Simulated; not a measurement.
Results of r²SCAN+rVV10 (plane waves, PAW) for 1T (CdI2-type) SnS2.

Settings: plane-wave cutoff 500 eV, 12×12×6 k mesh (along the axes of the cell as run), gaussian smearing 0.02 eV, scalar-relativistic PAW data made under PBE.

Computed at the level's own relaxed cell.

Question: What does this level give for the equilibrium volume per atom, equilibrium lattice constant a and c axis length?

Answer: 
- equilibrium volume per atom: 23.08 Å³/atom
- equilibrium lattice constant a: 3.661 Å
- c axis length: 5.966 Å

Measured, for comparison: lattice constant a 3.646 Å (room temperature, no zero-point or thermal correction, our sources range from 3.640 to 3.650; as tabulated in Lima et al. (2018), arXiv:1803.05430); lattice parameter c 5.893 Å (room temperature, no zero-point or thermal correction; as tabulated in Lima et al. (2018), arXiv:1803.05430). Computed (rounded) less measured: lattice constant a +0.4 % (+0.3 % to +0.6 % over the range), lattice parameter c +1.2 %.

Spin–orbit coupling is not included.

The computed numbers hold no vibrational or temperature effects.

The program is a first-principles code.
